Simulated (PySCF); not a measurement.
Molecule: difluorophosphane, F2HP.

Numbering as in the mapped SMILES `[F:1][PH:2][F:3]`. Hydrogens are named by the atom that carries them.

Spin–spin couplings on one PBE0-D3(BJ)/def2-SVP geometry, PySCF, gas phase, non-relativistic, equivalent pairs averaged; isotopes ³¹P, ¹H, ¹⁹F; basis pcJ-1.

Reference values (Hz): ¹J(P2,H(P2)) = 201.5 (SOPPA(CCSD)/dyall.aae4z+; gas (equilibrium); Rusakov and Rusakova, Molecules 2022, 27, 6145); ¹J(P2,F3) = -1152.9 (SOPPA(CCSD)/dyall.aae4z+; gas (equilibrium); Rusakov and Rusakova, Molecules 2022, 27, 6145).

How do the couplings (Hz) change with the functional? Times are CPU seconds on 1 thread of an Arm Neoverse V1, shared host; the GGAs took longer than the global hybrids here, which isn't the general rule, and the cause wasn't traced.

## Answers


```tsv
functional	functions	¹J(P2,H(P2))	¹J(P2,F3)	mean abs. error	core-s
HF	95	348.0	-1103.1	98.2	1.5
LDA	95	84.4	-1312.6	138.4	2.1
PBE	95	97.4	-1329.6	140.3	3.4
KT2	95	131.4	-1202.2	59.7	3.4
PBE0	95	144.4	-1269.0	86.6	3.2
B97-2	95	182.8	-1211.0	38.4	3.2
BHandHLYP	95	212.1	-1215.7	36.7	3.3
CAM-B3LYP	95	146.4	-1262.4	82.3	3.9
```

Errors compare magnitudes, without vibrational corrections, and the largest couplings weigh most in the mean. Closest: BHandHLYP; furthest: PBE.
